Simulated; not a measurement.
Results of LDA (plane waves, PAW) for fcc Sr.

Run with plane-wave cutoff 520 eV, 18×18×18 k mesh, Fermi–Dirac smearing of a width set by the program, scalar-relativistic PAW data made under PBE.

Cell (relaxed at this level):

Sr is taken in the cubic space group Fm-3m (No. 225), the fcc (Cu type) structure, Pearson symbol cF4. Cell: a = 5.7929 Å, b = 5.7929 Å, c = 5.7929 Å, α = 90.00°, β = 90.00°, γ = 90.00°. Sr on 4a is coordinated by 12 Sr at 4.096 Å (cuboctahedral). (Neighbours: up to the widest gap in distance over summed covalent radii, below 1.35, at either atom.)
(The calculation used a cell of 1 atom; values per cell refer to that cell.)

### Question
Estimate the Voigt–Reuss–Hill bulk modulus, elastic constant C11, polycrystal shear modulus (Hill average), elastic constant C12 and elastic constant C44 that the calculation returns.

### Answer

Voigt–Reuss–Hill bulk modulus: 13.7 GPa
elastic constant C11: 16.7 GPa
polycrystal shear modulus (Hill average): 6.81 GPa
elastic constant C12: 12.2 GPa
elastic constant C44: 13.7 GPa

Measured, for comparison: elastic constant C11 15 GPa (temperature not stated, not corrected to a static lattice; as tabulated in Mehl and Papaconstantopoulos (1996), arXiv:mtrl-th/9602003). Computed (rounded) less measured: elastic constant C11 +11 %.

Elastic constants are with the ions relaxed.

The computed numbers hold no vibrational or temperature effects.

The result took around 3.0 core-minutes (rough).
